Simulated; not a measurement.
Question: CaCl2 in space group Pnnm (No. 58; Ca on 2a, Cl on 4g) is relaxed with DFT-r²SCAN with PAW potentials. What lattice parameters of the conventional cell result?

Answer: a = 6.251 Å, b = 6.488 Å, c = 4.156 Å.

Question: Give the free coordinates with the occupied sites.

Answer: In one choice of origin and axes:

| atom | site | symmetry | x | y | z |
|---|---|---|---|---|---|
| Ca | 2a | ..2/m | 0.0000 | 0.0000 | 0.0000 |
| Cl | 4g | ..m | 0.2727 | 0.3322 | 0.0000 |

Question: Is it a metal or does it have a gap at this level?

Answer: A gap of 6.02 eV, direct.

Measured, for comparison: gap (eV) 6.90 [temperature not stated; as given in Andrés Aguado, Andrés Ayuela, José M. López et al., Journal of the Physical Society of Japan (1999), arXiv:cond-mat/9901145] against 6.02. The calculation is for a static lattice.

The first step of the workflow began from a Materials Project structure, measured or hypothetical; the Crystallography Open Database files this formula in space group No. 58, but the cells were not matched. Its standing as an ambient phase is unchecked. The r²SCAN relaxation kept the symmetry of its start; whether a distortion lowers the energy is not shown.

Potentials: the later of the program's two PAW sets.
